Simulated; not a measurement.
**BH₂− (singlet): one geometry, many settings at scale of all distances = 1.000**

Aim: run BH₂− (singlet) at one geometry under a spread of methods and options, and see what each costs and gives.

Computed with an electronic-structure code, Gaussian basis. Level: the settings change from run to run.

14 further runs of the same task are left out: 9 that didn't finish, 5 set aside as unsound or not needed.

## Step 1: The geometry

The geometry derives from a PBE0/def2-TZVPD stationary point (not a proven minimum). All distances are scaled together.

3 atoms, charge -1, spin multiplicity 1.

Atoms are counted from 1 here; the program's logs count them from 0.

Bond lengths: B1–H2 1.247 Å, B1–H3 1.247 Å. Angles: H2–B1–H3 102.0°.

## Step 2: HF/cc-pVTZ-DK

in.yaml reads:

```yaml
crystal:
  periodic: [false, false, false]
  atoms:
    - {symbol: B, position_ang: [0.000000, -0.123368, 0.000000]}
    - {symbol: H, position_ang: [0.000000, 0.661614, -0.969076]}
    - {symbol: H, position_ang: [0.000000, 0.661614, 0.969076]}
basis:
  gaussian: {orbitals: cc-pVTZ-DK}
total_charge: -1
magnetization: {spin_polarized: false}
hamiltonian: {xc: hf}
output: {orbitals: {seedname: orbitals}}
```

Started as:

```sh
$ dft run in.yaml --threads 1 --pin off --events-out ev --progress --plain --max-ram 2393MiB
```

Output:

```text
Functional definition: HF
  name "HF"
  cite "Fock, Z. Phys. 61, 126 (1930) doi:10.1007/BF01340294"
  parent pbe
  exchange = exact_x
  correlation = 0
374 factors; their error is unknown
mean field evaluation 1: about -698.9857 eV, gradient 1.2e1 eV
mean field evaluation 2: about -699.7019 eV, gradient 3.7e0 eV
mean field evaluation 4: about -699.7971 eV, gradient 2.8e-1 eV
mean field evaluation 8: about -699.8027 eV, gradient 2.3e-4 eV
mean field -699.80270767 eV, -25.7172751634 hartree, gradient 1.8e-5 eV, S^2 0.000000; 0 other end points of the search recorded, 0 dependent functions left out
reference -699.80270767 eV, -25.7172751634 hartree; 4, 4 occupied and 54, 54 virtual orbitals, 374 factors
Total energy: -699.80270767 eV, -25.7172751634 hartree
Relativity: scalar
```

Run time: 0.12 s. Hardware: 1 thread of Arm Neoverse V1, shared host.

## Step 3: BCCD(T)/6-31++G**

in.yaml reads:

```yaml
crystal:
  periodic: [false, false, false]
  atoms:
    - {symbol: B, position_ang: [0.000000, -0.123368, 0.000000]}
    - {symbol: H, position_ang: [0.000000, 0.661614, -0.969076]}
    - {symbol: H, position_ang: [0.000000, 0.661614, 0.969076]}
basis:
  gaussian: {orbitals: "6-31++G**", point_charges: [{charge: -0.50, position_ang: [2.790, -0.549, 0.771]}]}
total_charge: -1
magnetization: {spin_polarized: true, initial_magnetization: 0}
hamiltonian: {xc: {name: B3LYP}}
correlation: {method: bccd_t, electrons: all}
```

Launched as before.

Output:

```text
Functional definition: B3LYP
  name "B3LYP"
  cite "Stephens, Devlin, Chabalowski & Frisch, J. Phys. Chem. 98, 11623 (1994) doi:10.1021/j100096a001"
  cite "Becke, Phys. Rev. A 38, 3098 (1988) doi:10.1103/PhysRevA.38.3098"
  cite "Lee, Yang & Parr, Phys. Rev. B 37, 785 (1988) doi:10.1103/PhysRevB.37.785"
  cite "Vosko, Wilk & Nusair, Can. J. Phys. 58, 1200 (1980) doi:10.1139/p80-159"
  parameter a0 = 0.2
  parameter ax = 0.72
  parameter ac = 0.81
  exchange = (1 - a0 - ax)*slater_x + ax*b88_x + a0*exact_x
  correlation = (1 - ac)*vwn_rpa_c + ac*lyp_c
279 factors; integrals over basis functions are off by at most 1.0e-3 eV
mean field evaluation 1: about -703.9684 eV, gradient 3.8e0 eV
mean field evaluation 2: about -703.9642 eV, gradient 3.8e0 eV
mean field evaluation 4: about -704.0727 eV, gradient 7.5e-1 eV
mean field evaluation 8: about -704.0777 eV, gradient 7.7e-3 eV
mean field evaluation 16: about -704.0777 eV, gradient 4.1e-6 eV
mean field evaluation 32: about -704.0744 eV, gradient 2.8e-1 eV
mean field -704.08621826 eV, -25.8746912741 hartree, gradient 3.6e-6 eV, S^2 0.183378; 5 other end points of the search recorded, 0 dependent functions left out
reference -697.63115907 eV, -25.6374722246 hartree; 4, 4 occupied and 27, 27 virtual orbitals, 279 factors
second order -2.75800621 eV of doubles, -0.11771505 eV of singles
cycle   1  -3.19624812 eV  change   -3.2e-1 eV  update   5.6e-2
cycle   2  -3.32603612 eV  change   -1.3e-1 eV  update   2.5e-2
cycle   3  -3.36583227 eV  change   -4.0e-2 eV  update   1.4e-2
cycle   4  -3.36778715 eV  change   -2.0e-3 eV  update   1.0e-2
cycle   5  -3.37100561 eV  change   -3.2e-3 eV  update   8.8e-3
cycle   6  -3.37515883 eV  change   -4.2e-3 eV  update   8.0e-3
cycle   7  -3.39124482 eV  change   -1.6e-2 eV  update   7.2e-3
cycle   8  -3.39441112 eV  change   -3.2e-3 eV  update   5.8e-3
cycle   9  -3.39874055 eV  change   -4.3e-3 eV  update   4.6e-3
cycle  10  -3.38762560 eV  change    1.1e-2 eV  update   3.2e-3
cycle  11  -3.40459477 eV  change   -1.7e-2 eV  update   2.0e-3
cycle  12  -3.39446760 eV  change    1.0e-2 eV  update   2.2e-3
cycle  13  -3.39546532 eV  change   -1.0e-3 eV  update   6.9e-4
cycle  14  -3.39448302 eV  change    9.8e-4 eV  update   5.2e-4
cycle  15  -3.39339978 eV  change    1.1e-3 eV  update   3.1e-4
cycle  16  -3.39318476 eV  change    2.2e-4 eV  update   9.5e-5
cycle  17  -3.39310758 eV  change    7.7e-5 eV  update   3.9e-5
cycle  18  -3.39301736 eV  change    9.0e-5 eV  update   1.7e-5
cycle  19  -3.39304695 eV  change   -3.0e-5 eV  update   7.5e-6
cycle  20  -3.39304239 eV  change    4.6e-6 eV  update   4.2e-6
cycle  21  -3.39304182 eV  change    5.7e-7 eV  update   2.2e-6
perturbative correction -0.10128110 eV, -0.0037220119 hartree
Total energy: -701.12548200 eV, -25.7658862234 hartree
```

Wall time 1.9 s (1 thread of Arm Neoverse V1, shared host).

From the report: ⟨S²⟩ of the determinant 0.183 (pure singlet: 0.00); correlation -3.4943 eV; largest double amplitude 0.08.

## Step 4: MRCISD+Q(2,3)/6-31++G**

in.yaml reads:

```yaml
crystal:
  periodic: [false, false, false]
  atoms:
    - {symbol: B, position_ang: [0.000000, -0.123368, 0.000000]}
    - {symbol: H, position_ang: [0.000000, 0.661614, -0.969076]}
    - {symbol: H, position_ang: [0.000000, 0.661614, 0.969076]}
basis:
  gaussian: {orbitals: "6-31++G**"}
total_charge: -1
correlation: {method: fic_mrcisd_q, electrons: outside_noble_gas, active_space: {window: {electrons: 2, orbitals: 3}, states: [{multiplicity: 1, weights: [0.5, 1]}, {multiplicity: 3, weights: [1]}], root: 0}}
```

Launched as before.

Output:

```text
Functional definition: HF
  name "HF"
  cite "Fock, Z. Phys. 61, 126 (1930) doi:10.1007/BF01340294"
  parent pbe
  exchange = exact_x
  correlation = 0
501 factors; integrals over basis functions are off by at most 2.0e-7 eV
mean field evaluation 1: about -698.6856 eV, gradient 1.2e1 eV
mean field evaluation 2: about -698.6842 eV, gradient 1.2e1 eV
mean field evaluation 4: about -699.6330 eV, gradient 1.5e0 eV
mean field evaluation 8: about -699.6747 eV, gradient 2.8e-3 eV
mean field evaluation 16: about -696.4599 eV, gradient 1.7e-1 eV
mean field evaluation 32: about -696.4580 eV, gradient 1.3e-3 eV
mean field -699.67466987 eV, -25.7125698611 hartree, gradient 3.1e-6 eV, S^2 0.000000; 3 other end points of the search recorded, 0 dependent functions left out; unrestricted orbitals would lower it
reference -699.67466987 eV, -25.7125698611 hartree; 4, 4 occupied and 27, 27 virtual orbitals, 501 factors
state -700.13807587 eV, -25.7295997175 hartree
state -698.85322886 eV, -25.6823824610 hartree
contracted CI cycle   1: correlation 0.00000000 eV, 0.0000000000 hartree, residual 1.33e1 eV
contracted CI cycle   2: correlation -2.56410328 eV, -0.0942290575 hartree, residual 2.27e0 eV
contracted CI cycle   3: correlation -2.65678643 eV, -0.0976351006 hartree, residual 6.11e-1 eV
contracted CI cycle   4: correlation -2.66436812 eV, -0.0979137225 hartree, residual 1.81e-1 eV
contracted CI cycle   5: correlation -2.66508207 eV, -0.0979399595 hartree, residual 5.75e-2 eV
contracted CI cycle   6: correlation -2.66516735 eV, -0.0979430936 hartree, residual 2.17e-2 eV
contracted CI cycle   7: correlation -2.66517781 eV, -0.0979434780 hartree, residual 6.99e-3 eV
contracted CI cycle   8: correlation -2.66517896 eV, -0.0979435201 hartree, residual 2.46e-3 eV
contracted CI cycle   9: correlation -2.66517909 eV, -0.0979435250 hartree, residual 8.39e-4 eV
state -700.13807587 eV, -25.7295997175 hartree; corrected -702.96091443 eV, -25.8333371213 hartree
contracted CI cycle   1: correlation 0.00000000 eV, 0.0000000000 hartree, residual 1.34e1 eV
contracted CI cycle   2: correlation -2.59608027 eV, -0.0954041903 hartree, residual 2.31e0 eV
contracted CI cycle   3: correlation -2.71856812 eV, -0.0999055356 hartree, residual 6.99e-1 eV
contracted CI cycle   4: correlation -2.72915718 eV, -0.1002946765 hartree, residual 2.11e-1 eV
contracted CI cycle   5: correlation -2.73035270 eV, -0.1003386112 hartree, residual 7.30e-2 eV
contracted CI cycle   6: correlation -2.73050223 eV, -0.1003441063 hartree, residual 2.51e-2 eV
contracted CI cycle   7: correlation -2.73051679 eV, -0.1003446411 hartree, residual 8.17e-3 eV
contracted CI cycle   8: correlation -2.73051879 eV, -0.1003447147 hartree, residual 3.60e-3 eV
contracted CI cycle   9: correlation -2.73051920 eV, -0.1003447298 hartree, residual 1.61e-3 eV
contracted CI cycle  10: correlation -2.73051927 eV, -0.1003447323 hartree, residual 5.14e-4 eV
contracted CI cycle  11: correlation -2.73051927 eV, -0.1003447325 hartree, residual 1.65e-4 eV
state -698.85322886 eV, -25.6823824610 hartree; corrected -701.75597989 eV, -25.7890565938 hartree
state -699.85421814 eV, -25.7191681385 hartree
contracted CI cycle   1: correlation 0.00000000 eV, 0.0000000000 hartree, residual 1.32e1 eV
contracted CI cycle   2: correlation -2.60201100 eV, -0.0956221407 hartree, residual 2.01e0 eV
contracted CI cycle   3: correlation -2.70860172 eV, -0.0995392773 hartree, residual 6.83e-1 eV
contracted CI cycle   4: correlation -2.72225195 eV, -0.1000409138 hartree, residual 2.74e-1 eV
contracted CI cycle   5: correlation -2.72391238 eV, -0.1001019336 hartree, residual 7.76e-2 eV
contracted CI cycle   6: correlation -2.72404786 eV, -0.1001069124 hartree, residual 2.21e-2 eV
contracted CI cycle   7: correlation -2.72405778 eV, -0.1001072769 hartree, residual 5.89e-3 eV
contracted CI cycle   8: correlation -2.72405864 eV, -0.1001073086 hartree, residual 1.86e-3 eV
contracted CI cycle   9: correlation -2.72405875 eV, -0.1001073125 hartree, residual 7.46e-4 eV
state -699.85421814 eV, -25.7191681385 hartree; corrected -702.79975782 eV, -25.8274147251 hartree
Total energy: -702.96091443 eV, -25.8333371213 hartree
```

Run time: 0.78 s. Hardware: 1 thread of Arm Neoverse V1, shared host.

From the report: 5 determinants; active occupations (of the averaged states) 1.16, 0.80, 0.04.

## Step 5: NEVPT2(4,8)/6-31++G**

in.yaml reads:

```yaml
crystal:
  periodic: [false, false, false]
  atoms:
    - {symbol: B, position_ang: [0.000000, -0.123368, 0.000000]}
    - {symbol: H, position_ang: [0.000000, 0.661614, -0.969076]}
    - {symbol: H, position_ang: [0.000000, 0.661614, 0.969076]}
basis:
  gaussian: {orbitals: "6-31++G**", point_charges: [{charge: 1.00, position_ang: [3.625, -0.741, -0.765]}]}
total_charge: -1
correlation: {method: sc_nevpt2, electrons: valence, active_space: {window: {electrons: 4, orbitals: 8}}}
accuracy: high
```

Launched as before.

Output:

```text
Functional definition: HF
  name "HF"
  cite "Fock, Z. Phys. 61, 126 (1930) doi:10.1007/BF01340294"
  parent pbe
  exchange = exact_x
  correlation = 0
582 factors; integrals over basis functions are off by at most 2.7e-9 eV
mean field evaluation 1: about -702.0918 eV, gradient 1.8e1 eV
mean field evaluation 2: about -702.0561 eV, gradient 1.8e1 eV
mean field evaluation 4: about -704.1145 eV, gradient 1.8e0 eV
mean field evaluation 8: about -704.1496 eV, gradient 5.1e-3 eV
mean field evaluation 16: about -702.3127 eV, gradient 3.1e0 eV
mean field -704.14962793 eV, -25.8770215368 hartree, gradient 2.8e-8 eV, S^2 0.000000; 1 other end points of the search recorded, 0 dependent functions left out; unrestricted orbitals would lower it
reference -704.14962793 eV, -25.8770215368 hartree; 4, 4 occupied and 27, 27 virtual orbitals, 582 factors
state -706.30497013 eV, -25.9562289018 hartree
state -706.30497013 eV, -25.9562289018 hartree; corrected -707.39707332 eV, -25.9963629537 hartree
Total energy: -707.39707332 eV, -25.9963629537 hartree
```

Wall time 2.8 s (1 thread of Arm Neoverse V1, shared host).

From the report: 784 determinants; active occupations 1.97, 1.57, 0.43, 0.02, 0.01, 0.01, 0.00, 0.00.

## Step 6: CCSDT(Q)/6-31++G**

in.yaml reads:

```yaml
crystal:
  periodic: [false, false, false]
  atoms:
    - {symbol: B, position_ang: [0.000000, -0.123368, 0.000000]}
    - {symbol: H, position_ang: [0.000000, 0.661614, -0.969076]}
    - {symbol: H, position_ang: [0.000000, 0.661614, 0.969076]}
basis:
  gaussian: {orbitals: "6-31++G**"}
total_charge: -1
magnetization: {spin_polarized: false}
hamiltonian: {xc: {name: PBE}}
correlation: {method: ccsdt_q, electrons: valence}
accuracy: high
```

Launched as before.

Output:

```text
Functional definition: PBE
  name "PBE"
  cite "Perdew, Burke & Ernzerhof, Phys. Rev. Lett. 77, 3865 (1996) doi:10.1103/PhysRevLett.77.3865"
  parent pbe
  parameter kappa = 0.804
  parameter beta = 0.06672455060314922
  exchange = pbe_x(kappa = kappa, mu = beta*pi^2/3)
  correlation = pbe_c(beta = beta)
582 factors; integrals over basis functions are off by at most 2.7e-9 eV
mean field evaluation 1: about -704.0212 eV, gradient 7.4e0 eV
mean field evaluation 2: about -704.0172 eV, gradient 7.4e0 eV
mean field evaluation 4: about -704.2881 eV, gradient 2.7e0 eV
mean field evaluation 8: about -704.3174 eV, gradient 1.5e-2 eV
mean field evaluation 16: about -704.3174 eV, gradient 1.8e-7 eV
mean field -704.31744603 eV, -25.8831887382 hartree, gradient 1.6e-8 eV, S^2 0.000000; 0 other end points of the search recorded, 0 dependent functions left out; unrestricted orbitals would lower it
1 core orbitals not correlated: weight in the atoms' cores, before any rotation towards them, 1.000 or more for the frozen orbitals, at most 0.000 for the correlated occupied ones
reference -699.48284066 eV, -25.7055202677 hartree; 3, 3 occupied and 27, 27 virtual orbitals, 582 factors
second order -2.70139612 eV of doubles, -0.11630436 eV of singles
cycle   1  -3.15605290 eV  change   -3.4e-1 eV  update   6.4e-2
cycle   2  -3.39291141 eV  change   -2.4e-1 eV  update   3.3e-2
cycle   3  -3.45038873 eV  change   -5.7e-2 eV  update   1.6e-2
cycle   4  -3.45603668 eV  change   -5.6e-3 eV  update   9.4e-3
cycle   5  -3.45676893 eV  change   -7.3e-4 eV  update   5.3e-3
cycle   6  -3.46039914 eV  change   -3.6e-3 eV  update   3.1e-3
cycle   7  -3.45960502 eV  change    7.9e-4 eV  update   1.1e-3
cycle   8  -3.45978048 eV  change   -1.8e-4 eV  update   4.7e-4
cycle   9  -3.45998289 eV  change   -2.0e-4 eV  update   2.2e-4
cycle  10  -3.45973596 eV  change    2.5e-4 eV  update   1.2e-4
cycle  11  -3.45986425 eV  change   -1.3e-4 eV  update   5.7e-5
cycle  12  -3.45988073 eV  change   -1.6e-5 eV  update   2.5e-5
cycle  13  -3.45990001 eV  change   -1.9e-5 eV  update   9.2e-6
cycle  14  -3.45989992 eV  change    9.8e-8 eV  update   3.9e-6
cycle  15  -3.45989773 eV  change    2.2e-6 eV  update   1.9e-6
cycle  16  -3.45989770 eV  change    3.3e-8 eV  update   8.7e-7
cycle  17  -3.45989823 eV  change   -5.3e-7 eV  update   4.1e-7
cycle  18  -3.45989851 eV  change   -2.8e-7 eV  update   1.8e-7
cycle  19  -3.45989847 eV  change    4.1e-8 eV  update   7.2e-8
cycle  20  -3.45989845 eV  change    1.5e-8 eV  update   3.7e-8
cycle  21  -3.45989846 eV  change   -6.8e-9 eV  update   2.1e-8
cycle  22  -3.45989847 eV  change   -5.6e-9 eV  update   2.4e-8
cycle  23  -3.45989847 eV  change  -2.3e-10 eV  update   9.8e-9
cycle  24  -3.45989847 eV  change  -3.7e-10 eV  update   4.1e-9
cycle  25  -3.45989847 eV  change   7.2e-11 eV  update   1.6e-9
cycle  26  -3.45989847 eV  change  -8.6e-11 eV  update  8.1e-10
cycle  27  -3.45989847 eV  change   2.9e-10 eV  update  4.2e-10
perturbative correction -0.00416527 eV, -0.0001530709 hartree
Total energy: -702.94690440 eV, -25.8328222620 hartree
```

Run time: 2.2 s. Hardware: 1 thread of Arm Neoverse V1, shared host.

From the report: correlation -3.4641 eV; T1 0.024; largest double amplitude 0.12. The orbitals are Kohn-Sham ones, so correlation energy and T1 don't compare with those on Hartree-Fock orbitals.

## Step 7: NEVPT2(4,8)/6-31++G**

Edit in.yaml of step 6 so:

```diff
@@ -9,5 +9,3 @@
 total_charge: -1
-magnetization: {spin_polarized: false}
-hamiltonian: {xc: {name: PBE}}
-correlation: {method: ccsdt_q, electrons: valence}
+correlation: {method: sc_nevpt2, electrons: outside_noble_gas, active_space: {window: {electrons: 4, orbitals: 8}}}
 accuracy: high
```

Same command.

Output:

```text
Functional definition: HF
  name "HF"
  cite "Fock, Z. Phys. 61, 126 (1930) doi:10.1007/BF01340294"
  parent pbe
  exchange = exact_x
  correlation = 0
582 factors; integrals over basis functions are off by at most 2.7e-9 eV
mean field evaluation 1: about -698.6856 eV, gradient 1.2e1 eV
mean field evaluation 2: about -698.6842 eV, gradient 1.2e1 eV
mean field evaluation 4: about -699.6330 eV, gradient 1.5e0 eV
mean field evaluation 8: about -699.6747 eV, gradient 2.8e-3 eV
mean field evaluation 16: about -692.1046 eV, gradient 2.0e1 eV
mean field evaluation 32: about -699.6679 eV, gradient 7.3e-1 eV
mean field -699.67466987 eV, -25.7125698611 hartree, gradient 8.5e-9 eV, S^2 0.000000; 3 other end points of the search recorded, 0 dependent functions left out; unrestricted orbitals would lower it
reference -699.67466987 eV, -25.7125698611 hartree; 4, 4 occupied and 27, 27 virtual orbitals, 582 factors
state -701.34485378 eV, -25.7739479876 hartree
state -701.34485378 eV, -25.7739479876 hartree; corrected -702.55372378 eV, -25.8183731411 hartree
Total energy: -702.55372378 eV, -25.8183731411 hartree
```

Run time: 4 s. Hardware: 1 thread of Arm Neoverse V1, shared host.

From the report: 400 determinants; active occupations 1.97, 1.89, 0.05, 0.05, 0.02, 0.01, 0.00, 0.00.

[end of part 1 of 2]
